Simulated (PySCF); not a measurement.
# Nitroaniline (C₆H₆N₂O₂): NMR shifts and electronic excitations in gas and solvents

Aim: compute the NMR shifts and electronic excitations of Nitroaniline (C₆H₆N₂O₂) (`Nc1ccc([N+](=O)[O-])cc1`), and see what a dielectric continuum does where one was used.

Computed with PySCF 2.14.0, with density-fitted response routines of our own, on a single molecule, in the gas phase or a continuum. Atoms count from 0, in the outputs and in this text.

**The experiment to reproduce.**

Loos, Jacquemin, substituted benzenes, arXiv:2401.13809 (2024) reports, for a solution: excitation to 1A 1(sCT, pi->pi*) in benzene 3.59 eV.

The runs below are set against these values where they give the same quantity.

### Step 1. The starting structure

16 atoms, charge 0, multiplicity 1; geometry from: GFN2-xTB. The atoms were then displaced at random by about 0.01 Å, so the start is not that level's minimum.

Bonds of the start (Å): N0–C1 1.33, C1–C2 1.40, C2–C3 1.43, C3–C4 1.37, C4–N5 1.42, N5–O6 1.22, N5–O7 1.23, C4–C8 1.41, C8–C9 1.37, C9–C1 1.41, N0–H10 1.04, N0–H11 0.99, C2–H12 1.07, C3–H13 1.05, C8–H14 1.06, C9–H15 1.09.

### Step 2. Geometry optimisation at PBE0-D3(BJ)/def2-SVP

Job settings and geometry (Å):

```
{"job": {"xc": "PBE0", "basis": "def2-SVP", "d3": "d3bj", "grid": 1, "shake": 0.01, "kind": "geom"}, "charge": 0, "multiplicity": 1}
N     -2.754800    -0.022590     0.040180
C     -1.423870     0.000050    -0.000910
C     -0.729180    -1.189660    -0.223400
C      0.696960    -1.191460    -0.211440
C      1.358110    -0.013310     0.004260
N      2.781490    -0.007680     0.019590
O      3.369130     1.033730     0.255050
O      3.368600    -1.060070    -0.209890
C      0.669250     1.191610     0.248970
C     -0.704240     1.188770     0.231170
H     -3.281900     0.871380     0.072600
H     -3.272800    -0.817090    -0.241330
H     -1.284510    -2.092070    -0.394980
H      1.203470    -2.100760    -0.366230
H      1.228550     2.081740     0.395280
H     -1.243310     2.125040     0.391830
```

The run is started by

```sh
$ OMP_NUM_THREADS=1 python probes_run.py task.json out
```

This one command runs all jobs of the session in turn.

Log:

```text
step   0  E = -491.21901914  max force = 0.062870
step   1  E = -491.22329238  max force = 0.015874
step   2  E = -491.22199766  max force = 0.025471
step   3  E = -491.22598117  max force = 0.009273
step   4  E = -491.22511403  max force = 0.011537
step   5  E = -491.22641104  max force = 0.002608
step   6  E = -491.22604810  max force = 0.008124
step   7  E = -491.22649877  max force = 0.002053
step   8  E = -491.22656588  max force = 0.000858
step   9  E = -491.22656121  max force = 0.001921
step  10  E = -491.22659833  max force = 0.000630
step  11  E = -491.22659955  max force = 0.000559
step  12  E = -491.22660275  max force = 0.000686
step  13  E = -491.22660461  max force = 0.000670
step  14  E = -491.22659988  max force = 0.000525
step  15  E = -491.22659431  max force = 0.000905
step  16  E = -491.22659884  max force = 0.000584
step  17  E = -491.22659863  max force = 0.000180
optimisation converged
```

Wall time 4.1 min (1 thread of Arm Neoverse V1, shared host); peak memory 0.69 GiB.

Along the way: (the energy doesn't fall at every step)

```csv
step,energy from step 0 (eV),largest force component (eV/Å)
0,0.0000,3.2329
1,-0.1163,0.8163
2,-0.0810,1.3098
3,-0.1894,0.4768
4,-0.1659,0.5933
5,-0.2011,0.1341
6,-0.1913,0.4178
7,-0.2035,0.1056
8,-0.2054,0.0441
9,-0.2052,0.0988
10,-0.2062,0.0324
11,-0.2063,0.0287
12,-0.2064,0.0353
13,-0.2064,0.0345
14,-0.2063,0.0270
15,-0.2061,0.0465
16,-0.2063,0.0300
17,-0.2062,0.0093
```

Distances of close pairs at the start and the end, largest changes first:

| bond | before (Å) | after (Å) | change (Å) |
| --- | --- | --- | --- |
| C2–C3 | 1.426 | 1.383 | -0.043 |
| C3–H13 | 1.052 | 1.090 | +0.038 |
| C4–N5 | 1.423 | 1.453 | +0.030 |
| N0–H10 | 1.038 | 1.009 | -0.030 |
| N0–C1 | 1.332 | 1.361 | +0.029 |
| C8–H14 | 1.061 | 1.090 | +0.029 |
| C3–C4 | 1.368 | 1.394 | +0.026 |
| C2–H12 | 1.073 | 1.093 | +0.019 |

The end geometry stands in the next job.

```csv
at the end point,value
point group (found at 0.08 Å tolerance),Cs
"rotational constants (GHz, main isotopes)","3.955, 0.827, 0.684"
dipole moment (D),7.37
```

### Step 3. NMR shieldings: PBE0/pcSseg-1 in chloroform

Job settings and geometry (Å):

```
{"job": {"kind": "nmr", "xc": "PBE0", "basis": "pcSseg-1", "solvent": "chloroform", "pop": true}, "charge": 0, "multiplicity": 1}
N     -2.793943     0.102365    -0.053487
C     -1.433918     0.052747    -0.032640
C     -0.752712    -1.174499    -0.185750
C      0.628651    -1.228038    -0.139161
C      1.356228    -0.055906     0.061426
N      2.807754    -0.112128     0.108536
O      3.406507     0.928079     0.291353
O      3.335457    -1.195946    -0.037021
C      0.709790     1.169848     0.215495
C     -0.671534     1.223933     0.168534
H     -3.264117     0.993718    -0.098310
H     -3.320655    -0.705786    -0.348476
H     -1.326366    -2.091644    -0.340519
H      1.167615    -2.168350    -0.256664
H      1.310799     2.066291     0.369393
H     -1.181592     2.182752     0.289662
```

With the program's defaults for keys left out, this is: GIAO PBE0/pcSseg-1 NMR shielding, non-relativistic, IEF-PCM chloroform.

Log:

```text
coarse grid: 14536 points
cycle   1  E = -491.2159255462  dE =  2.244e+00  |g| = 1.149e+00  |ddm| = 4.201e+00
cycle   2  E = -490.7767732770  dE =  4.392e-01  |g| = 2.027e+00  |ddm| = 1.995e+00
cycle   3  E = -491.4491142485  dE = -6.723e-01  |g| = 1.226e-01  |ddm| = 1.300e+00
cycle   4  E = -491.4506843722  dE = -1.570e-03  |g| = 9.328e-02  |ddm| = 1.958e-01
cycle   5  E = -491.4528203873  dE = -2.136e-03  |g| = 2.434e-02  |ddm| = 9.868e-02
cycle   6  E = -491.4529604542  dE = -1.401e-04  |g| = 4.130e-03  |ddm| = 2.274e-02
cycle   7  E = -491.4529641706  dE = -3.716e-06  |g| = 1.627e-03  |ddm| = 4.450e-03
final grid: 143880 points
cycle   8  E = -491.5286322250  dE = -2.687e-05  |g| = 1.417e-02  |ddm| = 5.705e-02
cycle   9  E = -491.5285774315  dE =  5.479e-05  |g| = 2.263e-02  |ddm| = 2.966e-02
cycle  10  E = -491.5286708745  dE = -9.344e-05  |g| = 2.185e-03  |ddm| = 1.785e-02
cycle  11  E = -491.5286717983  dE = -9.238e-07  |g| = 5.716e-04  |ddm| = 1.882e-03
cycle  12  E = -491.5286718467  dE = -4.842e-08  |g| = 2.955e-04  |ddm| = 6.382e-04
cycle  13  E = -491.5286718620  dE = -1.528e-08  |g| = 7.835e-05  |ddm| = 2.552e-04
cycle  14  E = -491.5286718633  dE = -1.254e-09  |g| = 2.370e-05  |ddm| = 8.691e-05
cycle  15  E = -491.5286718634  dE = -1.255e-10  |g| = 8.619e-06  |ddm| = 2.797e-05
converged SCF energy = -491.5286718634

GIAO shielding tensors (ppm)
atom      isotropic    diamagn.    paramagn.     s11        s22        s33       span
  0 N      174.977     315.477    -140.500    125.132    171.223    228.575    103.444
  1 C       27.105     253.685    -226.579    -60.498    -10.032    151.846    212.343
  2 C       69.216     254.108    -184.891    -10.536     56.216    161.968    172.504
  3 C       51.417     253.071    -201.654    -44.939     23.197    175.993    220.932
  4 C       42.039     257.735    -215.696    -14.433     29.677    110.872    125.306
  5 N     -129.047     310.638    -439.685   -256.416   -188.703     57.978    314.394
  6 O     -238.715     398.461    -637.175   -548.244   -377.151    209.251    757.494
  7 O     -238.554     398.466    -637.019   -547.665   -377.158    209.163    756.828
  8 C       51.395     253.063    -201.668    -44.949     23.164    175.971    220.921
  9 C       69.159     254.117    -184.958    -10.680     56.204    161.953    172.633
 10 H       26.824      29.935      -3.112     20.347     25.341     34.782     14.435
 11 H       26.832      29.933      -3.101     20.345     25.358     34.792     14.447
 12 H       24.561      31.275      -6.714     20.535     25.271     27.876      7.342
 13 H       22.920      29.750      -6.830     19.397     23.121     26.244      6.847
 14 H       22.921      29.750      -6.829     19.395     23.122     26.246      6.851
 15 H       24.559      31.284      -6.725     20.534     25.262     27.879      7.345
```

Run time: 34 s. Hardware: 1 thread of Arm Neoverse V1, shared host; peak memory 1.2 GiB.

The references, computed at this level on geometries of the same kind, shield at (ppm): 1H TMS 31.25, 13C TMS 185.2, 15N NH3 267.8, 17O H2O 341.0. Their shielding less the atom's gives the shift. The references are single molecules in the same continuum, so shifts against H2O, NH3, PH3, H3PO4 or CFCl3 are not on the usual liquid scales and can be off by tens of ppm. Atoms listed in one row are averaged.

```csv
atoms,environment,σ (ppm),δ (ppm)
C1,aromatic carbon bearing nitrogen,27.1,158.1
C4,aromatic carbon bearing nitrogen,42.0,143.1
"C3, C8",aromatic CH,51.4,133.8
"C2, C9",aromatic CH,69.2,116.0
"H13, H14",hydrogen on an aromatic CH,22.92,8.33
"H12, H15",hydrogen on an aromatic CH,24.56,6.69
"H10, H11",hydrogen on an aniline-type nitrogen,26.83,4.42
N5,nitro nitrogen,-129.0,396.8
N0,aniline-type nitrogen,175.0,92.8
"O6, O7",oxygen bonded to N,-238.6,579.6
```

The run also stored atomic charges by several schemes (e):

```csv
atoms,Mulliken,IAO,Hirshfeld,ESP fit
N0,-0.38,-0.47,-0.16,-0.84
C1,0.06,0.15,0.07,0.44
"C2, C9",-0.07,-0.20,-0.07,-0.30
"C3, C8",-0.02,-0.13,-0.05,-0.23
C4,0.06,-0.03,-0.01,0.04
N5,0.24,0.58,0.23,0.74
"O6, O7",-0.36,-0.43,-0.22,-0.48
```

Mayer bond orders: N0–C1 1.28, C1–C2 1.28, C2–C3 1.52, C3–C4 1.34, C4–N5 0.80, N5–O6 1.56, N5–O7 1.56, C4–C8 1.34, C8–C9 1.52, C9–C1 1.28.

Ring of atoms C1, C2, C3, C4, C8, C9: NICS(0) -7.7, NICS(1) -9.3, NICS(1)zz -20.6 ppm (means of both faces).

### Step 4. NMR shieldings: PBE0/pcSseg-1 in dimethylsulfoxide

Settings changed since step 3:

```diff
@@ -1,2 +1,2 @@
-{"job": {"kind": "nmr", "xc": "PBE0", "basis": "pcSseg-1", "solvent": "chloroform", "pop": true}, "charge": 0, "multiplicity": 1}
+{"job": {"kind": "nmr", "xc": "PBE0", "basis": "pcSseg-1", "solvent": "dimethylsulfoxide", "pop": false}, "charge": 0, "multiplicity": 1}
 N     -2.793943     0.102365    -0.053487
```

With the program's defaults for keys left out, this is: GIAO PBE0/pcSseg-1 NMR shielding, non-relativistic, IEF-PCM dimethylsulfoxide.

Log:

```text
coarse grid: 14536 points
cycle   1  E = -491.2242417246  dE =  2.235e+00  |g| = 1.143e+00  |ddm| = 4.200e+00
cycle   2  E = -490.7984068495  dE =  4.258e-01  |g| = 2.002e+00  |ddm| = 1.934e+00
cycle   3  E = -491.4549021088  dE = -6.565e-01  |g| = 1.143e-01  |ddm| = 1.252e+00
cycle   4  E = -491.4563226827  dE = -1.421e-03  |g| = 8.512e-02  |ddm| = 1.733e-01
cycle   5  E = -491.4580856676  dE = -1.763e-03  |g| = 2.180e-02  |ddm| = 8.730e-02
cycle   6  E = -491.4581969626  dE = -1.113e-04  |g| = 3.789e-03  |ddm| = 1.985e-02
cycle   7  E = -491.4582000665  dE = -3.104e-06  |g| = 1.528e-03  |ddm| = 4.003e-03
final grid: 143880 points
cycle   8  E = -491.5338329519  dE = -2.763e-05  |g| = 1.398e-02  |ddm| = 5.722e-02
cycle   9  E = -491.5337812832  dE =  5.167e-05  |g| = 2.220e-02  |ddm| = 2.876e-02
cycle  10  E = -491.5338706084  dE = -8.933e-05  |g| = 2.139e-03  |ddm| = 1.718e-02
cycle  11  E = -491.5338715066  dE = -8.983e-07  |g| = 5.467e-04  |ddm| = 1.850e-03
cycle  12  E = -491.5338715507  dE = -4.408e-08  |g| = 2.813e-04  |ddm| = 6.061e-04
cycle  13  E = -491.5338715643  dE = -1.365e-08  |g| = 7.844e-05  |ddm| = 2.433e-04
cycle  14  E = -491.5338715656  dE = -1.257e-09  |g| = 2.029e-05  |ddm| = 8.221e-05
cycle  15  E = -491.5338715657  dE = -8.390e-11  |g| = 8.928e-06  |ddm| = 2.582e-05
converged SCF energy = -491.5338715657

GIAO shielding tensors (ppm)
atom      isotropic    diamagn.    paramagn.     s11        s22        s33       span
  0 N      171.421     315.451    -144.030    118.310    173.167    222.786    104.476
  1 C       26.120     253.398    -227.278    -59.955    -13.250    151.566    211.520
  2 C       68.572     253.799    -185.228    -10.989     53.994    162.710    173.699
  3 C       51.592     253.074    -201.481    -44.967     23.869    175.876    220.844
  4 C       42.175     258.191    -216.016    -11.728     27.887    110.366    122.094
  5 N     -129.578     310.693    -440.271   -252.302   -194.865     58.433    310.735
  6 O     -227.774     398.870    -626.644   -528.820   -364.697    210.195    739.016
  7 O     -227.682     398.873    -626.555   -528.406   -364.746    210.105    738.511
  8 C       51.578     253.064    -201.486    -44.967     23.849    175.852    220.819
  9 C       68.524     253.815    -185.291    -11.120     54.006    162.687    173.806
 10 H       26.530      29.675      -3.145     20.128     24.999     34.464     14.335
 11 H       26.535      29.672      -3.137     20.122     25.011     34.472     14.350
 12 H       24.426      31.107      -6.680     20.369     25.204     27.706      7.337
 13 H       22.918      29.824      -6.905     19.417     23.105     26.233      6.816
 14 H       22.920      29.823      -6.904     19.416     23.107     26.236      6.820
 15 H       24.425      31.115      -6.690     20.370     25.197     27.709      7.339
```

Wall time 27 s (1 thread of Arm Neoverse V1, shared host); peak memory 1.2 GiB.

This run: δ C1 159.4, C4 143.3, C3 133.9, C2 116.9, H13 8.32, H12 6.81 ppm (means over like atoms).

(Part 1 of 2 ends here.)
